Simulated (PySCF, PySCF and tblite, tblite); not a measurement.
# C₃H₉N: conformers and averaged spectra, part 3 of 4

PySCF and tblite. Atoms count from 0.

## (14) Couplings, conformer 3: B3LYP/pcJ-1

The job: settings as JSON, then the geometry in Å.

```
{"job": {"xc": "B3LYP", "basis": "pcJ-1", "kind": "j"}, "charge": 0, "multiplicity": 1}
C     -1.539296    -0.417332     0.478388
C     -0.664820     0.669863    -0.124198
N      0.741185     0.481798     0.164786
C      1.373327    -0.592036    -0.560151
H     -2.604863    -0.193883     0.318566
H     -1.354696    -0.498157     1.560262
H     -1.341186    -1.402094     0.028093
H     -0.964805     1.641368     0.301402
H     -0.870416     0.733577    -1.218545
H      1.240919     1.349303    -0.005875
H      0.972904    -1.566447    -0.238604
H      2.451740    -0.606580    -0.342286
H      1.248698    -0.537824    -1.665405
```

Standard output:

```text
coarse grid: 9904 points
cycle   1  E = -174.4173435381  dE =  1.199e-01  |g| = 4.284e-01  |ddm| = 2.531e+00
cycle   2  E = -174.3895654376  dE =  2.778e-02  |g| = 5.532e-01  |ddm| = 9.169e-01
cycle   3  E = -174.4634475394  dE = -7.388e-02  |g| = 5.249e-02  |ddm| = 5.386e-01
cycle   4  E = -174.4637765505  dE = -3.290e-04  |g| = 3.091e-02  |ddm| = 5.199e-02
cycle   5  E = -174.4639658630  dE = -1.893e-04  |g| = 5.332e-03  |ddm| = 2.343e-02
cycle   6  E = -174.4639713782  dE = -5.515e-06  |g| = 7.912e-04  |ddm| = 4.192e-03
final grid: 92968 points
cycle   7  E = -174.4951563750  dE = -7.327e-05  |g| = 5.942e-03  |ddm| = 1.753e-02
cycle   8  E = -174.4951513991  dE =  4.976e-06  |g| = 7.406e-03  |ddm| = 1.027e-02
cycle   9  E = -174.4951651450  dE = -1.375e-05  |g| = 3.543e-04  |ddm| = 5.835e-03
cycle  10  E = -174.4951651506  dE = -5.610e-09  |g| = 3.041e-04  |ddm| = 4.725e-04
cycle  11  E = -174.4951651683  dE = -1.778e-08  |g| = 4.283e-05  |ddm| = 2.274e-04
cycle  12  E = -174.4951651687  dE = -3.394e-10  |g| = 8.271e-06  |ddm| = 3.904e-05
converged SCF energy = -174.4951651687

Indirect spin-spin couplings (Hz)
  i      j    bonds     total        FC       PSO       DSO        SD
  0 C    1 C    1     41.129    41.393    -0.445     0.181         -
  0 C    2 N    2     -4.374    -4.466     0.085     0.000     0.007
  0 C    3 C    3     -0.130    -0.116    -0.000    -0.014         -
  0 C    4 H    1    130.787   128.921     1.289     0.577         -
  0 C    5 H    1    134.433   132.710     1.112     0.610         -
  0 C    6 H    1    131.145   129.276     1.246     0.623         -
  0 C    7 H    2     -4.547    -4.473     0.135    -0.209         -
  0 C    8 H    2     -0.046     0.005     0.142    -0.192         -
  0 C    9 H    3      8.962     9.022     0.537    -0.597         -
  0 C   11 H    4      0.434     0.463     0.305    -0.334         -
  0 C   12 H    4      0.971     0.978     0.145    -0.152         -
  1 C    2 N    1     -5.430    -4.965     0.273    -0.087    -0.652
  1 C    3 C    2     -1.410    -1.147    -0.234    -0.029         -
  1 C    4 H    2     -0.946    -0.946     0.178    -0.178         -
  1 C    5 H    2     -5.190    -5.195     0.169    -0.164         -
  1 C    6 H    2     -4.806    -4.782     0.151    -0.175         -
  1 C    7 H    1    136.703   135.249     0.584     0.869         -
  1 C    8 H    1    130.788   129.334     0.552     0.902         -
  1 C    9 H    2     -1.469    -1.326     0.214    -0.358         -
  1 C   10 H    3      0.648     0.726     0.006    -0.084         -
  1 C   11 H    3     13.028    13.095     0.468    -0.534         -
  1 C   12 H    3      4.631     4.630     0.025    -0.025         -
  2 N    3 C    1     -5.059    -4.615     0.248    -0.074    -0.618
  2 N    4 H    3     -8.180    -8.237    -0.115     0.183    -0.012
  2 N    5 H    3     -1.415    -1.432     0.047    -0.025    -0.004
  2 N    6 H    3     -0.970    -0.947    -0.062     0.023     0.018
  2 N    7 H    2     -1.529    -1.481    -0.127     0.059     0.019
  2 N    8 H    2      0.627     0.706    -0.203     0.104     0.020
  2 N    9 H    1    -71.313   -67.822    -2.924    -0.355    -0.212
  2 N   10 H    2     -3.027    -2.903    -0.197     0.078    -0.005
  2 N   11 H    2     -2.018    -1.915    -0.204     0.090     0.011
  2 N   12 H    2      0.334     0.457    -0.269     0.130     0.016
  3 C    7 H    3     11.117    11.185     0.489    -0.558         -
  3 C    8 H    3      5.594     5.571     0.045    -0.023         -
  3 C    9 H    2     -1.968    -1.854     0.327    -0.441         -
  3 C   10 H    1    140.769   139.338     0.740     0.691         -
  3 C   11 H    1    138.476   137.020     0.811     0.644         -
  3 C   12 H    1    131.661   130.182     0.790     0.690         -
  4 H    5 H    2    -13.747   -13.812     2.735    -2.670         -
  4 H    6 H    2    -14.722   -14.825     2.613    -2.510         -
  4 H    7 H    3      4.422     4.530     0.307    -0.416         -
  4 H    8 H    3      1.785     1.881     0.387    -0.482         -
  4 H    9 H    4      1.533     1.628     1.935    -2.030         -
  4 H   10 H    5     -0.220    -0.168     0.959    -1.011         -
  4 H   11 H    5     -0.210    -0.117     1.452    -1.545         -
  4 H   12 H    5     -0.192    -0.107     0.928    -1.013         -
  5 H    6 H    2    -13.080   -13.177     2.554    -2.458         -
  5 H    7 H    3      4.258     4.369     0.503    -0.614         -
  5 H    8 H    3     15.002    15.112     2.734    -2.843         -
  5 H    9 H    4     -0.372    -0.249     1.663    -1.786         -
  6 H    7 H    3     17.070    17.200     2.736    -2.866         -
  6 H    8 H    3      5.395     5.507     0.356    -0.468         -
  6 H    9 H    4     -0.866    -0.744     2.173    -2.295         -
  7 H    8 H    2    -13.213   -13.277     2.020    -1.956         -
  7 H    9 H    3      5.994     6.088    -0.140     0.045         -
  7 H   10 H    4     -0.620    -0.477     1.822    -1.964         -
  7 H   11 H    4      1.006     1.089     1.809    -1.892         -
  7 H   12 H    4     -0.603    -0.467     1.491    -1.627         -
  8 H    9 H    3     -0.043     0.138     1.027    -1.209         -
  8 H   10 H    4      0.433     0.567     0.583    -0.717         -
  8 H   11 H    4     -0.694    -0.562     1.573    -1.705         -
  8 H   12 H    4      0.921     0.890    -1.260     1.291         -
  9 H   10 H    3     17.298    17.412     3.572    -3.686         -
  9 H   11 H    3      4.873     4.994     0.356    -0.478         -
  9 H   12 H    3      0.722     0.911     1.075    -1.263         -
 10 H   11 H    2    -15.946   -15.954     2.402    -2.394         -
 10 H   12 H    2    -10.673   -10.709     2.311    -2.275         -
 11 H   12 H    2    -11.711   -11.721     2.496    -2.486         -
```

It took 17 s on 1 thread of Arm Neoverse V1, shared host; peak memory 0.83 GiB.

This run: HOMO -6.04 eV, LUMO 1.18 eV; dipole 0.95 D.

## (15) The ensemble: properties at PBE0/pcSseg-1 in chloroform

The job: settings as JSON, then the geometry in Å.

```
{"job": {"study": "conf", "smiles": "CCNC", "search": {"seed": 1178, "n_embed": 60, "ff_keep": 14, "window": 2.5, "nmax": 4, "temps": [100, 180, 298.15, 320, 600], "t_ref": 298.15, "order": 0.002, "w0": 100.0, "geom": true}, "level": {"nmr": {"xc": "PBE0", "basis": "pcSseg-1", "solvent": "chloroform"}, "sp": {"xc": "PBE0", "basis": "def2-SVP", "solvent": "chloroform"}, "j": {"xc": "B3LYP", "basis": "pcJ-1"}}, "kind": "conf"}, "charge": 0, "multiplicity": 1}
C     -1.785158     0.060917     0.142407
C     -0.370094     0.427100    -0.259246
N      0.586138    -0.528721     0.246821
C      1.954340    -0.224339    -0.081744
H     -2.516013     0.761207    -0.288237
H     -1.907507     0.088106     1.237964
H     -2.030242    -0.956532    -0.197007
H     -0.149087     1.472099     0.062745
H     -0.290750     0.436857    -1.361383
H      0.478723    -0.617974     1.254940
H      2.298928     0.781848     0.247588
H      2.095775    -0.268398    -1.174614
H      2.627695    -0.973417     0.361801
```

Standard output:

```text
conformer  sym    E(xTB)   E(DFT)   G(298.15 K)  weight  dipole/D
    1     C1      0.120    0.000    0.000   0.6848    1.045
    2     C1      0.000    0.850    0.982   0.1305    1.077
    3     C1      1.050    0.712    0.776   0.1847    1.086

mean shielding (ppm) by class
class atoms           100 K      180 K   298.15 K      320 K      600 K
  0 C  0            167.204    167.571    168.063    168.129      168.6
  1 C  1            135.884    136.138    136.471    136.515    136.825
  2 N  2            220.165    220.987    222.075     222.22    223.248
  3 C  3            146.416    146.857    147.432    147.509    148.044
  4 H  4,5,6         30.141     30.155     30.174     30.176     30.195
  5 H  7,8           28.891     28.862     28.825      28.82     28.785
  6 H  9             31.646     31.576     31.496     31.486     31.424
  7 H  10,11,12      28.803     28.815      28.83     28.831     28.844
```

The search (ETKDG and KDG, MMFF94s, GFN2-xTB) embedded 60 structures, kept 3 distinct ones after the force field and 3 after xTB; 3 were carried on (window 2.5 kcal/mol at the search's own energies). Energies: PBE0/def2-SVP in chloroform with D3(BJ).

The conformers at 298 K:

```
no.  group  mirror pair  ΔE xTB  ΔE DFT    ΔG  weight (%)  μ (D)  C0–C1–N2–C3 (°)      A, B, C (GHz)
  1     C1          yes    0.12    0.00  0.00        68.5   1.04             -179  26.38, 3.94, 3.69
  2     C1          yes    0.00    0.85  0.98        13.1   1.08              -65  14.88, 4.95, 4.30
  3     C1          yes    1.05    0.71  0.78        18.5   1.09               73  14.97, 5.02, 4.31
```

Energies in kcal/mol. ΔG holds xTB vibrations and rotation, symmetry numbers and mirror pairs.

Weights (%) by temperature:

```
no.  100 K  180 K  298 K  320 K  600 K
  1   97.4   84.7   68.5   66.3   51.5
  3    1.9    9.7   18.5   19.5   26.2
  2    0.7    5.5   13.1   14.1   22.4
```

How the weights hang on the way they are made:

```
                                  scheme    1   3   2  mean μ (D)
                         DFT free energy   68  18  13        1.06
            DFT energy, symmetry counted   65  20  15        1.06
                        DFT energy alone   65  20  15        1.06
            xTB energy, symmetry counted   41   9  50        1.06
                         xTB free energy   46   9  45        1.06
                   lowest conformer only  100   0   0        1.04
                           equal weights   33  33  33        1.07
conformers found from three starts alone   79  21   0        1.05
```

Shifts against references run at the same level (¹⁵N NH3 267.8, ¹H TMS 31.25, ¹³C TMS 185.2 ppm of shielding), by class of atoms, at 298 K:

```
        atoms                              environment  no. 1  no. 3  no. 2  average  measured
           C1                      sp3 CH2 bonded to N   49.3   47.5   47.0     48.7      45.9
           C3                methyl carbon bonded to N   38.8   35.6   34.9     37.7         –
           C0                            methyl carbon   18.0   15.7   14.2     17.1      14.3
       H7, H8       hydrogen on an sp3 CH2 bonded to N   2.35   2.55   2.61     2.42         –
H10, H11, H12  hydrogen on a methyl carbon bonded to N   2.45   2.32   2.40     2.42         –
   H4, H5, H6              hydrogen on a methyl carbon   1.11   1.03   0.95     1.07         –
           H9            hydrogen on an amine nitrogen  -0.42   0.43  -0.34    -0.25         –
           N2                           amine nitrogen   47.8   42.2   39.8     45.7         –
```

Measured: solution, not stated per compound (mostly CDCl3 or CCl4); Pretsch, Buehlmann, Badertscher, Structure Determination of Organic Compounds, 4th ed. (2009).

Couplings (Hz, B3LYP/pcJ-1; one pair named for each class), from conformers that hold 100 % of the weight:

```
   pair  bonds  no. 1  no. 3  no. 2  average
 C3–H10      1  137.0  137.0  136.9    137.0
  C1–H7      1  135.0  133.8  138.0    135.2
  C0–H4      1  132.1  132.1  130.8    131.9
  N2–H9      1  -69.4  -71.3  -71.3    -70.0
  C0–C1      1   39.7   41.1   35.5     39.4
  N2–C3      1   -5.4   -5.1   -5.8     -5.4
  C1–N2      1   -5.3   -5.4   -5.5     -5.3
  H4–H5      2  -13.8  -13.8  -14.0    -13.8
  H7–H8      2  -12.1  -13.2  -16.5    -12.9
H10–H11      2  -12.6  -12.8  -12.7    -12.7
  C1–H4      2   -3.6   -3.6   -3.3     -3.6
  C0–N2      2   -3.5   -4.4    0.9     -3.1
  C0–H7      2   -2.7   -2.3   -0.6     -2.4
 N2–H10      2   -1.7   -1.6   -1.9     -1.7
  C1–H9      2   -1.8   -1.5   -0.7     -1.6
  H4–H7      3    7.9    8.0    7.8      7.9
  H7–H9      3    8.7    3.0    8.9      7.7
 H9–H10      3    7.2    7.6    6.9      7.3
 C1–H10      3    6.4    6.1    5.7      6.2
  C3–H7      3    2.5    8.4    7.3      4.2
  N2–H4      3   -3.9   -3.5   -1.4     -3.5
  C0–H9      3    1.9    9.0    1.6      3.2
```

Effective distances for nuclear Overhauser effects, ⟨r⁻⁶⟩^(−1/6) over all pairs of two classes (Å): H9···H10 2.53; H7···H9 2.56; H4···H7 2.62; H4···H9 2.90; H7···H10 2.93; H4···H10 3.71.

## (16) Shieldings, conformer 1: PBE0/pcSseg-1 in methanol

The job: settings as JSON, then the geometry in Å.

```
{"job": {"xc": "PBE0", "basis": "pcSseg-1", "solvent": "methanol", "kind": "nmr", "pop": false}, "charge": 0, "multiplicity": 1}
C     -1.785158     0.060917     0.142407
C     -0.370094     0.427100    -0.259246
N      0.586138    -0.528721     0.246821
C      1.954340    -0.224339    -0.081744
H     -2.516013     0.761207    -0.288237
H     -1.907507     0.088106     1.237964
H     -2.030242    -0.956532    -0.197007
H     -0.149087     1.472099     0.062745
H     -0.290750     0.436857    -1.361383
H      0.478723    -0.617974     1.254940
H      2.298928     0.781848     0.247588
H      2.095775    -0.268398    -1.174614
H      2.627695    -0.973417     0.361801
```

Standard output:

```text
coarse grid: 9904 points
cycle   1  E = -174.1932783381  dE =  1.633e-01  |g| = 3.393e-01  |ddm| = 2.871e+00
cycle   2  E = -174.1899493792  dE =  3.329e-03  |g| = 3.729e-01  |ddm| = 6.213e-01
cycle   3  E = -174.2235213977  dE = -3.357e-02  |g| = 3.585e-02  |ddm| = 3.257e-01
cycle   4  E = -174.2237041640  dE = -1.828e-04  |g| = 1.806e-02  |ddm| = 3.157e-02
cycle   5  E = -174.2237705304  dE = -6.637e-05  |g| = 2.990e-03  |ddm| = 1.331e-02
cycle   6  E = -174.2237724316  dE = -1.901e-06  |g| = 4.724e-04  |ddm| = 2.569e-03
final grid: 92968 points
cycle   7  E = -174.2455943919  dE = -2.169e-05  |g| = 7.258e-03  |ddm| = 1.818e-02
cycle   8  E = -174.2455912714  dE =  3.120e-06  |g| = 8.156e-03  |ddm| = 1.245e-02
cycle   9  E = -174.2456079611  dE = -1.669e-05  |g| = 4.544e-04  |ddm| = 6.552e-03
cycle  10  E = -174.2456079988  dE = -3.773e-08  |g| = 1.520e-04  |ddm| = 3.802e-04
cycle  11  E = -174.2456080034  dE = -4.599e-09  |g| = 1.970e-05  |ddm| = 1.102e-04
cycle  12  E = -174.2456080035  dE = -7.122e-11  |g| = 9.366e-06  |ddm| = 2.399e-05
converged SCF energy = -174.2456080035

GIAO shielding tensors (ppm)
atom      isotropic    diamagn.    paramagn.     s11        s22        s33       span
  0 C      167.311     246.801     -79.490    153.161    162.846    185.924     32.763
  1 C      135.985     246.070    -110.085    113.758    126.570    167.628     53.870
  2 N      221.405     320.938     -99.532    178.260    229.061    256.895     78.635
  3 C      146.529     243.734     -97.205    120.388    134.117    185.082     64.695
  4 H       30.039      28.311       1.728     25.987     27.291     36.838     10.851
  5 H       30.237      29.624       0.613     26.467     28.397     35.848      9.381
  6 H       30.126      29.368       0.759     26.467     28.079     35.833      9.366
  7 H       28.783      31.034      -2.252     24.920     27.642     33.786      8.866
  8 H       28.986      31.180      -2.194     24.909     28.298     33.751      8.842
  9 H       31.491      34.143      -2.652     22.527     31.911     40.036     17.509
 10 H       28.886      28.646       0.240     24.697     26.626     35.336     10.639
 11 H       28.967      28.911       0.056     24.942     26.896     35.063     10.121
 12 H       28.517      27.928       0.588     24.203     26.213     35.135     10.932
```

It took 6.3 s on 1 thread of Arm Neoverse V1, shared host; peak memory 0.6 GiB.

This run: HOMO -6.34 eV, LUMO 1.72 eV; dipole 1.26 D.

## (17) Single-point energy, conformer 1: LC-wPBE/def2-SVPD in methanol

Changed since step 16:

```diff
@@ -1,2 +1,2 @@
-{"job": {"xc": "PBE0", "basis": "pcSseg-1", "solvent": "methanol", "kind": "nmr", "pop": false}, "charge": 0, "multiplicity": 1}
+{"job": {"xc": "LC-wPBE", "basis": "def2-SVPD", "solvent": "methanol", "kind": "sp"}, "charge": 0, "multiplicity": 1}
 C     -1.785158     0.060917     0.142407
```

Standard output:

```text
coarse grid: 9904 points
cycle   1  E = -174.2242628427  dE =  3.145e-01  |g| = 2.515e-01  |ddm| = 4.185e+00
cycle   2  E = -174.2383765966  dE = -1.411e-02  |g| = 1.536e-01  |ddm| = 1.190e+00
cycle   3  E = -174.2429295235  dE = -4.553e-03  |g| = 4.017e-02  |ddm| = 2.858e-01
cycle   4  E = -174.2433726954  dE = -4.432e-04  |g| = 9.273e-03  |ddm| = 2.193e-01
cycle   5  E = -174.2434065416  dE = -3.385e-05  |g| = 3.205e-03  |ddm| = 8.484e-02
cycle   6  E = -174.2434117954  dE = -5.254e-06  |g| = 1.041e-03  |ddm| = 4.232e-02
final grid: 92968 points
cycle   7  E = -174.2699334704  dE = -2.166e-05  |g| = 3.721e-03  |ddm| = 4.606e-02
cycle   8  E = -174.2699358717  dE = -2.401e-06  |g| = 2.674e-03  |ddm| = 1.152e-02
cycle   9  E = -174.2699374923  dE = -1.621e-06  |g| = 2.893e-04  |ddm| = 6.406e-03
cycle  10  E = -174.2699375118  dE = -1.947e-08  |g| = 1.473e-04  |ddm| = 8.061e-04
cycle  11  E = -174.2699375182  dE = -6.440e-09  |g| = 2.101e-05  |ddm| = 8.707e-04
cycle  12  E = -174.2699375187  dE = -4.929e-10  |g| = 6.664e-06  |ddm| = 4.010e-04
converged SCF energy = -174.2699375187
```

Run time: 5.7 s. Hardware: 1 thread of Arm Neoverse V1, shared host; peak memory 0.74 GiB.

Key values: HOMO -9.20 eV, LUMO 2.70 eV; dipole 1.42 D.

## (18) Shieldings, conformer 2: PBE0/pcSseg-1 in methanol

The job: settings as JSON, then the geometry in Å.

```
{"job": {"xc": "PBE0", "basis": "pcSseg-1", "solvent": "methanol", "kind": "nmr", "pop": false}, "charge": 0, "multiplicity": 1}
C      1.457494    -0.125117     0.554678
C      0.446065    -0.526902    -0.516025
N     -0.732052     0.302729    -0.638807
C     -1.622776     0.299429     0.494148
H      1.019900    -0.148789     1.564774
H      1.835467     0.895548     0.378026
H      2.323898    -0.804910     0.554758
H      0.109088    -1.562637    -0.330674
H      0.947940    -0.550422    -1.498564
H     -0.468613     1.254570    -0.882219
H     -1.192335     0.666225     1.451025
H     -1.983975    -0.726667     0.676546
H     -2.507972     0.916308     0.274919
```

Standard output:

```text
coarse grid: 9904 points
cycle   1  E = -174.1911421338  dE =  1.536e-01  |g| = 3.424e-01  |ddm| = 2.865e+00
cycle   2  E = -174.1883498147  dE =  2.792e-03  |g| = 3.723e-01  |ddm| = 6.305e-01
cycle   3  E = -174.2218734090  dE = -3.352e-02  |g| = 3.495e-02  |ddm| = 3.252e-01
cycle   4  E = -174.2220581575  dE = -1.847e-04  |g| = 1.557e-02  |ddm| = 3.002e-02
cycle   5  E = -174.2221053257  dE = -4.717e-05  |g| = 4.333e-03  |ddm| = 1.331e-02
cycle   6  E = -174.2221093087  dE = -3.983e-06  |g| = 3.800e-04  |ddm| = 3.412e-03
final grid: 92968 points
cycle   7  E = -174.2439725194  dE = -2.243e-05  |g| = 7.366e-03  |ddm| = 1.976e-02
cycle   8  E = -174.2439689163  dE =  3.603e-06  |g| = 8.373e-03  |ddm| = 1.268e-02
cycle   9  E = -174.2439864080  dE = -1.749e-05  |g| = 3.601e-04  |ddm| = 6.647e-03
cycle  10  E = -174.2439864285  dE = -2.043e-08  |g| = 1.746e-04  |ddm| = 3.295e-04
cycle  11  E = -174.2439864345  dE = -6.026e-09  |g| = 2.571e-05  |ddm| = 1.300e-04
cycle  12  E = -174.2439864346  dE = -1.281e-10  |g| = 6.945e-06  |ddm| = 2.567e-05
converged SCF energy = -174.2439864346

GIAO shielding tensors (ppm)
atom      isotropic    diamagn.    paramagn.     s11        s22        s33       span
  0 C      171.296     249.033     -77.737    149.112    177.521    187.257     38.145
  1 C      138.241     244.179    -105.938    115.856    130.630    168.236     52.381
  2 N      229.480     320.441     -90.960    189.478    216.696    282.267     92.788
  3 C      150.396     245.015     -94.619    129.875    136.815    184.497     54.622
  4 H       29.563      30.499      -0.936     24.981     29.346     34.360      9.380
  5 H       30.765      30.200       0.565     27.186     28.415     36.694      9.507
  6 H       30.498      28.986       1.512     26.438     27.788     37.268     10.830
  7 H       28.897      30.443      -1.546     23.892     28.843     33.957     10.065
  8 H       28.366      29.786      -1.419     22.519     28.247     34.332     11.813
  9 H       31.430      33.544      -2.114     22.779     30.528     40.981     18.202
 10 H       28.502      29.857      -1.355     23.522     27.456     34.528     11.006
 11 H       29.343      29.264       0.079     25.512     26.988     35.529     10.017
 12 H       28.662      28.205       0.457     24.407     26.403     35.177     10.770
```

Run time: 6.3 s. Hardware: 1 thread of Arm Neoverse V1, shared host; peak memory 0.61 GiB.

This run: HOMO -6.24 eV, LUMO 1.66 eV; dipole 1.26 D.

## (19) Single-point energy, conformer 2: LC-wPBE/def2-SVPD in methanol

Changed since step 18:

```diff
@@ -1,2 +1,2 @@
-{"job": {"xc": "PBE0", "basis": "pcSseg-1", "solvent": "methanol", "kind": "nmr", "pop": false}, "charge": 0, "multiplicity": 1}
+{"job": {"xc": "LC-wPBE", "basis": "def2-SVPD", "solvent": "methanol", "kind": "sp"}, "charge": 0, "multiplicity": 1}
 C      1.457494    -0.125117     0.554678
```

Standard output:

```text
coarse grid: 9904 points
cycle   1  E = -174.2223684412  dE =  3.008e-01  |g| = 2.515e-01  |ddm| = 4.250e+00
cycle   2  E = -174.2366809825  dE = -1.431e-02  |g| = 1.507e-01  |ddm| = 1.341e+00
cycle   3  E = -174.2410569004  dE = -4.376e-03  |g| = 4.062e-02  |ddm| = 3.141e-01
cycle   4  E = -174.2415096036  dE = -4.527e-04  |g| = 9.521e-03  |ddm| = 2.558e-01
cycle   5  E = -174.2415462111  dE = -3.661e-05  |g| = 3.303e-03  |ddm| = 9.475e-02
cycle   6  E = -174.2415523488  dE = -6.138e-06  |g| = 1.069e-03  |ddm| = 4.930e-02
final grid: 92968 points
cycle   7  E = -174.2681719827  dE = -2.189e-05  |g| = 3.801e-03  |ddm| = 4.749e-02
cycle   8  E = -174.2681739332  dE = -1.951e-06  |g| = 2.734e-03  |ddm| = 1.156e-02
cycle   9  E = -174.2681756896  dE = -1.756e-06  |g| = 2.632e-04  |ddm| = 6.451e-03
cycle  10  E = -174.2681757107  dE = -2.107e-08  |g| = 1.590e-04  |ddm| = 8.891e-04
cycle  11  E = -174.2681757186  dE = -7.912e-09  |g| = 2.789e-05  |ddm| = 9.396e-04
cycle  12  E = -174.2681757195  dE = -8.654e-10  |g| = 7.816e-06  |ddm| = 3.861e-04
converged SCF energy = -174.2681757195
```

Run time: 5.7 s. Hardware: 1 thread of Arm Neoverse V1, shared host; peak memory 0.74 GiB.

In short: HOMO -9.10 eV, LUMO 2.67 eV; dipole 1.42 D.

[end of part 3 of 4]
